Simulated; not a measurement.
**Computed properties of Sr**

Sr:
```cif
data_Sr4
_chemical_formula_sum 'Sr4'
_space_group_name_H-M_alt 'Fm-3m'
_space_group_IT_number 225
_space_group_name_Hall '-F 4 2 3'
_cell_length_a 6.02700
_cell_length_b 6.02700
_cell_length_c 6.02700
_cell_angle_alpha 90.000
_cell_angle_beta 90.000
_cell_angle_gamma 90.000
loop_
_atom_site_label
_atom_site_type_symbol
_atom_site_symmetry_multiplicity
_atom_site_Wyckoff_symbol
_atom_site_fract_x
_atom_site_fract_y
_atom_site_fract_z
_atom_site_occupancy
Sr1 Sr 4 a 0.00000 0.00000 0.00000 1
```
(The calculation used a cell of 1 atom; values per cell refer to that cell.)

Space group Fm-3m (No. 225), fcc (Cu type); conventional cell a = 6.027 Å, b = 6.027 Å, c = 6.027 Å, α = 90.00°, β = 90.00°, γ = 90.00°.

Method: PBE in a plane-wave PAW code. The cell and atoms are relaxed at this level. Other levels are named where they apply.

**Cell and energy**

- Volume per atom = 54.73 Å³
- Density = 2.66 g/cm³

**Electronic structure**

- Electronic character: metallic (no gap)
- Density of states at the Fermi level: 1.1 states/eV per atom (mean over ±0.08 eV)

**Mechanics**

- Bulk modulus (Birch–Murnaghan fit): 11.6 GPa
- Pressure derivative B′: 3.6
- Elastic constants (relaxed ions, GPa): C11 = 15.2, C12 = 10.4, C44 = 11.3
- Mechanical stability: stable (all eigenvalues of C positive)
- Hill bulk and shear moduli: 12.0 and 6.2 GPa
- Young's modulus: 15.8 GPa
- Poisson's ratio: 0.28
- Debye temperature from the elastic constants: 133 K

Measured values beside these (the calculation is for a static lattice, so differences also hold thermal and zero-point effects unless the basis says static lattice):

| quantity | measured | PBE | basis and source |
|---|---|---|---|
| a (Å) | 6.045 | 6.027 | static lattice; 0 K; as given in Gábor I. Csonka, John P. Perdew, Adrienn Ruzsinszky et al., Physical Review B (2009), arXiv:0903.4037 |
| B₀ (GPa) | 12.5 | 11.6 | static lattice; 0 K; corrected for temperature and zero-point phonon effects; as given in H. Levämäki, M. P. J. Punkkinen, K. Kokko et al., Physical Review B (2014), arXiv:1402.3671 |
| C11 (GPa) | 15.0 | 15.2 | temperature not stated; as given in Michael J. Mehl, Dimitrios A. Papaconstantopoulos, Physical review. B, Condensed matter (1996), arXiv:mtrl-th/9602003 |

The PBE relaxation kept the symmetry of its start. As this level gives no gap, shear constants depend on the k-mesh and smearing (Fermi–Dirac, 0.1 eV here). Spin–orbit coupling is left out wherever it is not named.

Potentials: the later of the program's two PAW sets.
